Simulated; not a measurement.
# SiNH (singlet): PBE0, B3LYP, r2SCAN0 over a scan of the distance Si1–N2, 6-31G, part 3 of 3

Gaussian basis; 6-31G, all electrons in the functionals. The steps go on from the part before.

**23. B3LYP, 5.242 Å**

in.yaml reads:

```yaml
crystal:
  periodic: [false, false, false]
  atoms:
    - {symbol: Si, position_ang: [0.000000, 0.000000, -3.827872]}
    - {symbol: N, position_ang: [0.000000, 0.000000, 1.414128]}
    - {symbol: H, position_ang: [0.000000, 0.000000, 2.413744]}
basis:
  gaussian: {orbitals: 6-31G}
magnetization: {spin_polarized: true, initial_magnetization: 0}
hamiltonian: {xc: {name: B3LYP}}
```

Command:

```sh
dft run in.yaml --threads 1 --pin off --events-out ev --progress --plain --max-ram 2393MiB
```

Output, shortened:

```text
Functional definition: B3LYP
  name "B3LYP"
  cite "Stephens, Devlin, Chabalowski & Frisch, J. Phys. Chem. 98, 11623 (1994) doi:10.1021/j100096a001"
  cite "Becke, Phys. Rev. A 38, 3098 (1988) doi:10.1103/PhysRevA.38.3098"
  cite "Lee, Yang & Parr, Phys. Rev. B 37, 785 (1988) doi:10.1103/PhysRevB.37.785"
  cite "Vosko, Wilk & Nusair, Can. J. Phys. 58, 1200 (1980) doi:10.1139/p80-159"
[...]
304 factors; integrals over basis functions are off by at most 4.1e-4 eV
[...]
mean field -9376.33571314 eV, -344.5739819494 hartree, gradient 6.4e-6 eV, S^2 2.003738; 6 other end points of the search recorded, 0 dependent functions left out
reference -9376.33592122 eV, -344.5739895962 hartree; 11, 11 occupied and 13, 13 virtual orbitals, 304 factors
Total energy: -9376.33592122 eV, -344.5739895962 hartree
```

Run time: 5.5 s. Hardware: 1 thread of AMD EPYC, shared host.

From the report: ⟨S²⟩ of the determinant 2.004 (pure singlet: 0.00). The determinant is far from a pure spin state, so its energy mixes those of several spin states (harmless only where they are near-degenerate, as at dissociation).

From 1.546 Å: +5.695 eV.

**24. r2SCAN0, 1.258 Å**

in.yaml reads:

```yaml
crystal:
  periodic: [false, false, false]
  atoms:
    - {symbol: Si, position_ang: [0.000000, 0.000000, 1.171872]}
    - {symbol: N, position_ang: [0.000000, 0.000000, -0.086128]}
    - {symbol: H, position_ang: [0.000000, 0.000000, -1.085744]}
basis:
  gaussian: {orbitals: 6-31G}
hamiltonian: {xc: {name: r2SCAN0}}
```

Launched as before.

Output, shortened:

```text
Functional definition: r2SCAN0
  name "r2SCAN0"
  cite "Bursch, Neugebauer, Ehlert & Grimme, J. Chem. Phys. 156, 134105 (2022) doi:10.1063/5.0086040"
  cite "Furness, Kaplan, Ning, Perdew & Sun, J. Phys. Chem. Lett. 11, 8208 (2020) doi:10.1021/acs.jpclett.0c02405"
  cite "Furness, Kaplan, Ning, Perdew & Sun, J. Phys. Chem. Lett. 11, 9248 (2020) doi:10.1021/acs.jpclett.0c03077"
  parent r2scan
[...]
309 factors; integrals over basis functions are off by at most 2.1e-4 eV
[...]
mean field -9374.41153846 eV, -344.5032698342 hartree, gradient 7.3e-5 eV, S^2 0.000000; 0 other end points of the search recorded, 0 dependent functions left out
reference -9374.41154386 eV, -344.5032700325 hartree; 11, 11 occupied and 13, 13 virtual orbitals, 309 factors
Total energy: -9374.41154386 eV, -344.5032700325 hartree
```

Run time: 2.3 s. Hardware: 1 thread of AMD EPYC, shared host.

**25. r2SCAN0, 1.421 Å**

in.yaml reads:

```yaml
crystal:
  periodic: [false, false, false]
  atoms:
    - {symbol: Si, position_ang: [0.000000, 0.000000, 1.280539]}
    - {symbol: N, position_ang: [0.000000, 0.000000, -0.140461]}
    - {symbol: H, position_ang: [0.000000, 0.000000, -1.140077]}
basis:
  gaussian: {orbitals: 6-31G}
hamiltonian: {xc: {name: r2SCAN0}}
```

Same command.

Output, shortened:

```text
Functional definition: r2SCAN0
  name "r2SCAN0"
  cite "Bursch, Neugebauer, Ehlert & Grimme, J. Chem. Phys. 156, 134105 (2022) doi:10.1063/5.0086040"
  cite "Furness, Kaplan, Ning, Perdew & Sun, J. Phys. Chem. Lett. 11, 8208 (2020) doi:10.1021/acs.jpclett.0c02405"
  cite "Furness, Kaplan, Ning, Perdew & Sun, J. Phys. Chem. Lett. 11, 9248 (2020) doi:10.1021/acs.jpclett.0c03077"
  parent r2scan
[...]
307 factors; integrals over basis functions are off by at most 2.3e-4 eV
[...]
mean field -9378.48686156 eV, -344.6530351955 hartree, gradient 9.7e-6 eV, S^2 0.000000; 0 other end points of the search recorded, 0 dependent functions left out
reference -9378.48686698 eV, -344.6530353949 hartree; 11, 11 occupied and 13, 13 virtual orbitals, 307 factors
Total energy: -9378.48686698 eV, -344.6530353949 hartree
```

Run time: 2.6 s. Hardware: 1 thread of AMD EPYC, shared host.

**26. r2SCAN0, 1.546 Å**

in.yaml reads:

```yaml
crystal:
  periodic: [false, false, false]
  atoms:
    - {symbol: Si, position_ang: [0.000000, 0.000000, -1.363630]}
    - {symbol: N, position_ang: [0.000000, 0.000000, 0.182007]}
    - {symbol: H, position_ang: [0.000000, 0.000000, 1.181623]}
basis:
  gaussian: {orbitals: 6-31G}
hamiltonian: {xc: {name: r2SCAN0}}
```

Same command.

Output, shortened:

```text
Functional definition: r2SCAN0
  name "r2SCAN0"
  cite "Bursch, Neugebauer, Ehlert & Grimme, J. Chem. Phys. 156, 134105 (2022) doi:10.1063/5.0086040"
  cite "Furness, Kaplan, Ning, Perdew & Sun, J. Phys. Chem. Lett. 11, 8208 (2020) doi:10.1021/acs.jpclett.0c02405"
  cite "Furness, Kaplan, Ning, Perdew & Sun, J. Phys. Chem. Lett. 11, 9248 (2020) doi:10.1021/acs.jpclett.0c03077"
  parent r2scan
[...]
305 factors; integrals over basis functions are off by at most 2.4e-4 eV
[...]
mean field -9379.36948735 eV, -344.6854710952 hartree, gradient 2.8e-5 eV, S^2 0.000000; 0 other end points of the search recorded, 0 dependent functions left out
reference -9379.36949279 eV, -344.6854712949 hartree; 11, 11 occupied and 13, 13 virtual orbitals, 305 factors
Total energy: -9379.36949279 eV, -344.6854712949 hartree
```

Run time: 2.1 s. Hardware: 1 thread of AMD EPYC, shared host.

**27. r2SCAN0, 1.666 Å**

in.yaml reads:

```yaml
crystal:
  periodic: [false, false, false]
  atoms:
    - {symbol: Si, position_ang: [0.000000, 0.000000, -1.443872]}
    - {symbol: N, position_ang: [0.000000, 0.000000, 0.222128]}
    - {symbol: H, position_ang: [0.000000, 0.000000, 1.221744]}
basis:
  gaussian: {orbitals: 6-31G}
magnetization: {spin_polarized: true, initial_magnetization: 0}
hamiltonian: {xc: {name: r2SCAN0}}
```

The command is unchanged.

Output, shortened:

```text
Functional definition: r2SCAN0
  name "r2SCAN0"
  cite "Bursch, Neugebauer, Ehlert & Grimme, J. Chem. Phys. 156, 134105 (2022) doi:10.1063/5.0086040"
  cite "Furness, Kaplan, Ning, Perdew & Sun, J. Phys. Chem. Lett. 11, 8208 (2020) doi:10.1021/acs.jpclett.0c02405"
  cite "Furness, Kaplan, Ning, Perdew & Sun, J. Phys. Chem. Lett. 11, 9248 (2020) doi:10.1021/acs.jpclett.0c03077"
  parent r2scan
[...]
304 factors; integrals over basis functions are off by at most 2.6e-4 eV
[...]
mean field -9379.26723785 eV, -344.6817134952 hartree, gradient 3.2e-5 eV, S^2 0.000000; 1 other end points of the search recorded, 0 dependent functions left out
reference -9379.26724449 eV, -344.6817137393 hartree; 11, 11 occupied and 13, 13 virtual orbitals, 304 factors
Total energy: -9379.26724449 eV, -344.6817137393 hartree
```

It took 3.8 s on 1 thread of AMD EPYC, shared host.

From the report: ⟨S²⟩ of the determinant 0.000 (pure singlet: 0.00).

From 1.546 Å: +0.102 eV.

**28. r2SCAN0, 1.872 Å**

in.yaml reads:

```yaml
crystal:
  periodic: [false, false, false]
  atoms:
    - {symbol: Si, position_ang: [0.000000, 0.000000, 1.581205]}
    - {symbol: N, position_ang: [0.000000, 0.000000, -0.290795]}
    - {symbol: H, position_ang: [0.000000, 0.000000, -1.290411]}
basis:
  gaussian: {orbitals: 6-31G}
magnetization: {spin_polarized: true, initial_magnetization: 0}
hamiltonian: {xc: {name: r2SCAN0}}
```

Same command.

Output, shortened:

```text
Functional definition: r2SCAN0
  name "r2SCAN0"
  cite "Bursch, Neugebauer, Ehlert & Grimme, J. Chem. Phys. 156, 134105 (2022) doi:10.1063/5.0086040"
  cite "Furness, Kaplan, Ning, Perdew & Sun, J. Phys. Chem. Lett. 11, 8208 (2020) doi:10.1021/acs.jpclett.0c02405"
  cite "Furness, Kaplan, Ning, Perdew & Sun, J. Phys. Chem. Lett. 11, 9248 (2020) doi:10.1021/acs.jpclett.0c03077"
  parent r2scan
[...]
304 factors; integrals over basis functions are off by at most 3.0e-4 eV
[...]
mean field -9378.07656158 eV, -344.6379569496 hartree, gradient 1.2e-5 eV, S^2 0.220039; 4 other end points of the search recorded, 0 dependent functions left out
reference -9378.07656845 eV, -344.6379572019 hartree; 11, 11 occupied and 13, 13 virtual orbitals, 304 factors
Total energy: -9378.07656845 eV, -344.6379572019 hartree
```

It took 8 s on 1 thread of AMD EPYC, shared host.

From the report: ⟨S²⟩ of the determinant 0.220 (pure singlet: 0.00).

From 1.546 Å: +1.293 eV.

**29. r2SCAN0, 2.150 Å**

in.yaml reads:

```yaml
crystal:
  periodic: [false, false, false]
  atoms:
    - {symbol: Si, position_ang: [0.000000, 0.000000, 1.766539]}
    - {symbol: N, position_ang: [0.000000, 0.000000, -0.383461]}
    - {symbol: H, position_ang: [0.000000, 0.000000, -1.383077]}
basis:
  gaussian: {orbitals: 6-31G}
magnetization: {spin_polarized: true, initial_magnetization: 0}
hamiltonian: {xc: {name: r2SCAN0}}
```

The command is unchanged.

Output, shortened:

```text
Functional definition: r2SCAN0
  name "r2SCAN0"
  cite "Bursch, Neugebauer, Ehlert & Grimme, J. Chem. Phys. 156, 134105 (2022) doi:10.1063/5.0086040"
  cite "Furness, Kaplan, Ning, Perdew & Sun, J. Phys. Chem. Lett. 11, 8208 (2020) doi:10.1021/acs.jpclett.0c02405"
  cite "Furness, Kaplan, Ning, Perdew & Sun, J. Phys. Chem. Lett. 11, 9248 (2020) doi:10.1021/acs.jpclett.0c03077"
  parent r2scan
[...]
304 factors; integrals over basis functions are off by at most 3.0e-4 eV
[...]
mean field -9376.40350504 eV, -344.5764732555 hartree, gradient 1.7e-5 eV, S^2 1.064131; 7 other end points of the search recorded, 0 dependent functions left out
reference -9376.40351217 eV, -344.5764735179 hartree; 11, 11 occupied and 13, 13 virtual orbitals, 304 factors
Total energy: -9376.40351217 eV, -344.5764735179 hartree
```

Run time: 14 s. Hardware: 1 thread of AMD EPYC, shared host.

From the report: ⟨S²⟩ of the determinant 1.064 (pure singlet: 0.00). The determinant is far from a pure spin state, so its energy mixes those of several spin states (harmless only where they are near-degenerate, as at dissociation).

From 1.546 Å: +2.966 eV.

**30. r2SCAN0, 2.454 Å**

in.yaml reads:

```yaml
crystal:
  periodic: [false, false, false]
  atoms:
    - {symbol: Si, position_ang: [0.000000, 0.000000, 1.969205]}
    - {symbol: N, position_ang: [0.000000, 0.000000, -0.484795]}
    - {symbol: H, position_ang: [0.000000, 0.000000, -1.484411]}
basis:
  gaussian: {orbitals: 6-31G}
magnetization: {spin_polarized: true, initial_magnetization: 0}
hamiltonian: {xc: {name: r2SCAN0}}
```

Same command.

Output, shortened:

```text
Functional definition: r2SCAN0
  name "r2SCAN0"
  cite "Bursch, Neugebauer, Ehlert & Grimme, J. Chem. Phys. 156, 134105 (2022) doi:10.1063/5.0086040"
  cite "Furness, Kaplan, Ning, Perdew & Sun, J. Phys. Chem. Lett. 11, 8208 (2020) doi:10.1021/acs.jpclett.0c02405"
  cite "Furness, Kaplan, Ning, Perdew & Sun, J. Phys. Chem. Lett. 11, 9248 (2020) doi:10.1021/acs.jpclett.0c03077"
  parent r2scan
[...]
304 factors; integrals over basis functions are off by at most 3.2e-4 eV
[...]
mean field -9375.23793453 eV, -344.5336393296 hartree, gradient 2.1e-5 eV, S^2 1.589842; 6 other end points of the search recorded, 0 dependent functions left out
reference -9375.23794165 eV, -344.5336395912 hartree; 11, 11 occupied and 13, 13 virtual orbitals, 304 factors
Total energy: -9375.23794165 eV, -344.5336395912 hartree
```

Wall time 11 s (1 thread of AMD EPYC, shared host).

From the report: ⟨S²⟩ of the determinant 1.590 (pure singlet: 0.00). The determinant is far from a pure spin state, so its energy mixes those of several spin states (harmless only where they are near-degenerate, as at dissociation).

From 1.546 Å: +4.132 eV.

**31. r2SCAN0, 2.818 Å**

in.yaml reads:

```yaml
crystal:
  periodic: [false, false, false]
  atoms:
    - {symbol: Si, position_ang: [0.000000, 0.000000, 2.211872]}
    - {symbol: N, position_ang: [0.000000, 0.000000, -0.606128]}
    - {symbol: H, position_ang: [0.000000, 0.000000, -1.605744]}
basis:
  gaussian: {orbitals: 6-31G}
magnetization: {spin_polarized: true, initial_magnetization: 0}
hamiltonian: {xc: {name: r2SCAN0}}
```

Same command.

Output, shortened:

```text
Functional definition: r2SCAN0
  name "r2SCAN0"
  cite "Bursch, Neugebauer, Ehlert & Grimme, J. Chem. Phys. 156, 134105 (2022) doi:10.1063/5.0086040"
  cite "Furness, Kaplan, Ning, Perdew & Sun, J. Phys. Chem. Lett. 11, 8208 (2020) doi:10.1021/acs.jpclett.0c02405"
  cite "Furness, Kaplan, Ning, Perdew & Sun, J. Phys. Chem. Lett. 11, 9248 (2020) doi:10.1021/acs.jpclett.0c03077"
  parent r2scan
[...]
304 factors; integrals over basis functions are off by at most 3.7e-4 eV
[...]
mean field -9374.58076450 eV, -344.5094887761 hartree, gradient 8.7e-6 eV, S^2 1.875943; 4 other end points of the search recorded, 0 dependent functions left out
reference -9374.58077151 eV, -344.5094890338 hartree; 11, 11 occupied and 13, 13 virtual orbitals, 304 factors
Total energy: -9374.58077151 eV, -344.5094890338 hartree
```

Wall time 7.5 s (1 thread of AMD EPYC, shared host).

From the report: ⟨S²⟩ of the determinant 1.876 (pure singlet: 0.00). The determinant is far from a pure spin state, so its energy mixes those of several spin states (harmless only where they are near-degenerate, as at dissociation).

From 1.546 Å: +4.789 eV.

**32. r2SCAN0, 3.327 Å**

in.yaml reads:

```yaml
crystal:
  periodic: [false, false, false]
  atoms:
    - {symbol: Si, position_ang: [0.000000, 0.000000, 2.551205]}
    - {symbol: N, position_ang: [0.000000, 0.000000, -0.775795]}
    - {symbol: H, position_ang: [0.000000, 0.000000, -1.775411]}
basis:
  gaussian: {orbitals: 6-31G}
magnetization: {spin_polarized: true, initial_magnetization: 0}
hamiltonian: {xc: {name: r2SCAN0}}
```

The command is unchanged.

Output, shortened:

```text
Functional definition: r2SCAN0
  name "r2SCAN0"
  cite "Bursch, Neugebauer, Ehlert & Grimme, J. Chem. Phys. 156, 134105 (2022) doi:10.1063/5.0086040"
  cite "Furness, Kaplan, Ning, Perdew & Sun, J. Phys. Chem. Lett. 11, 8208 (2020) doi:10.1021/acs.jpclett.0c02405"
  cite "Furness, Kaplan, Ning, Perdew & Sun, J. Phys. Chem. Lett. 11, 9248 (2020) doi:10.1021/acs.jpclett.0c03077"
  parent r2scan
[...]
304 factors; integrals over basis functions are off by at most 3.9e-4 eV
[...]
mean field -9374.24314569 eV, -344.4970815140 hartree, gradient 1.8e-5 eV, S^2 1.986261; 3 other end points of the search recorded, 0 dependent functions left out
reference -9374.24315293 eV, -344.4970817801 hartree; 11, 11 occupied and 13, 13 virtual orbitals, 304 factors
Total energy: -9374.24315293 eV, -344.4970817801 hartree
```

It took 7 s on 1 thread of AMD EPYC, shared host.

From the report: ⟨S²⟩ of the determinant 1.986 (pure singlet: 0.00). The determinant is far from a pure spin state, so its energy mixes those of several spin states (harmless only where they are near-degenerate, as at dissociation).

From 1.546 Å: +5.126 eV.

**33. r2SCAN0, 4.137 Å**

in.yaml reads:

```yaml
crystal:
  periodic: [false, false, false]
  atoms:
    - {symbol: Si, position_ang: [0.000000, 0.000000, 3.091205]}
    - {symbol: N, position_ang: [0.000000, 0.000000, -1.045795]}
    - {symbol: H, position_ang: [0.000000, 0.000000, -2.045411]}
basis:
  gaussian: {orbitals: 6-31G}
magnetization: {spin_polarized: true, initial_magnetization: 0}
hamiltonian: {xc: {name: r2SCAN0}}
```

Launched as before.

Output, shortened:

```text
Functional definition: r2SCAN0
  name "r2SCAN0"
  cite "Bursch, Neugebauer, Ehlert & Grimme, J. Chem. Phys. 156, 134105 (2022) doi:10.1063/5.0086040"
  cite "Furness, Kaplan, Ning, Perdew & Sun, J. Phys. Chem. Lett. 11, 8208 (2020) doi:10.1021/acs.jpclett.0c02405"
  cite "Furness, Kaplan, Ning, Perdew & Sun, J. Phys. Chem. Lett. 11, 9248 (2020) doi:10.1021/acs.jpclett.0c03077"
  parent r2scan
[...]
304 factors; integrals over basis functions are off by at most 4.0e-4 eV
[...]
mean field -9374.08359513 eV, -344.4912181388 hartree, gradient 4.5e-6 eV, S^2 2.005595; 3 other end points of the search recorded, 0 dependent functions left out
reference -9374.08360283 eV, -344.4912184220 hartree; 11, 11 occupied and 13, 13 virtual orbitals, 304 factors
Total energy: -9374.08360283 eV, -344.4912184220 hartree
```

Wall time 9.5 s (1 thread of AMD EPYC, shared host).

From the report: ⟨S²⟩ of the determinant 2.006 (pure singlet: 0.00). The determinant is far from a pure spin state, so its energy mixes those of several spin states (harmless only where they are near-degenerate, as at dissociation).

From 1.546 Å: +5.286 eV.

**34. r2SCAN0, 5.242 Å**

in.yaml reads:

```yaml
crystal:
  periodic: [false, false, false]
  atoms:
    - {symbol: Si, position_ang: [0.000000, 0.000000, -3.827872]}
    - {symbol: N, position_ang: [0.000000, 0.000000, 1.414128]}
    - {symbol: H, position_ang: [0.000000, 0.000000, 2.413744]}
basis:
  gaussian: {orbitals: 6-31G}
magnetization: {spin_polarized: true, initial_magnetization: 0}
hamiltonian: {xc: {name: r2SCAN0}}
```

Same command.

Output, shortened:

```text
Functional definition: r2SCAN0
  name "r2SCAN0"
  cite "Bursch, Neugebauer, Ehlert & Grimme, J. Chem. Phys. 156, 134105 (2022) doi:10.1063/5.0086040"
  cite "Furness, Kaplan, Ning, Perdew & Sun, J. Phys. Chem. Lett. 11, 8208 (2020) doi:10.1021/acs.jpclett.0c02405"
  cite "Furness, Kaplan, Ning, Perdew & Sun, J. Phys. Chem. Lett. 11, 9248 (2020) doi:10.1021/acs.jpclett.0c03077"
  parent r2scan
[...]
304 factors; integrals over basis functions are off by at most 4.1e-4 eV
[...]
mean field -9374.02816191 eV, -344.4891810058 hartree, gradient 2.1e-6 eV, S^2 2.006175; 4 other end points of the search recorded, 0 dependent functions left out
reference -9374.02817006 eV, -344.4891813052 hartree; 11, 11 occupied and 13, 13 virtual orbitals, 304 factors
Total energy: -9374.02817006 eV, -344.4891813052 hartree
```

It took 28 s on 1 thread of AMD EPYC, shared host.

From the report: ⟨S²⟩ of the determinant 2.006 (pure singlet: 0.00). The determinant is far from a pure spin state, so its energy mixes those of several spin states (harmless only where they are near-degenerate, as at dissociation).

From 1.546 Å: +5.341 eV.

**35. Against the wave-function levels**

The yardstick is full CI for this spin, exact in this basis with these frozen cores. It comes from earlier runs at the same points. Energies in eV, counted from 1.546 Å; blanks weren't run or aren't comparable.

```csv
level,1.258 Å,1.421 Å,1.546 Å,1.666 Å,1.872 Å,2.150 Å,2.454 Å,2.818 Å,3.327 Å,4.137 Å,5.242 Å
FCI,5.394,1.078,0.000,-0.103,0.715,2.341,3.798,4.679,5.047,5.205,5.266
PBE0,5.037,0.924,0.000,0.059,1.193,2.968,4.209,4.955,5.345,5.511,5.570
B3LYP,5.051,0.937,0.000,0.036,1.112,2.929,4.220,5.018,5.455,5.639,5.695
r2SCAN0,4.958,0.883,0.000,0.102,1.293,2.966,4.132,4.789,5.126,5.286,5.341
```

Largest miss and mean time a point (FCI took 5.7 min a point; shared hosts):

```csv
level,largest miss (eV),where,time a point
PBE0,+0.628,2.150 Å,4.2 s
B3LYP,+0.589,2.150 Å,3.7 s
r2SCAN0,+0.625,2.150 Å,8.6 s
```

**36. Summary of results**

This closing draws on all 3 parts.

| quantity | value |
| --- | --- |
| span of the FCI curve | 5.497 eV |
| largest miss, PBE0 | +0.628 eV (2.150 Å) |
| largest miss, B3LYP | +0.589 eV (2.150 Å) |
| largest miss, r2SCAN0 | +0.625 eV (2.150 Å) |

In words: Of the functionals, B3LYP keep the smallest largest miss at the points compared (at most 0.589 eV) and PBE0 strays most (0.628 eV, at 2.150 Å). PBE0, B3LYP, r2SCAN0 clearly break the spin symmetry at some points (⟨S²⟩ up to 2.01 above the pure value), so energy there is bought with a mixed spin. Functionals and the yardstick converge differently with the basis, so part of each miss in 6-31G is the basis.
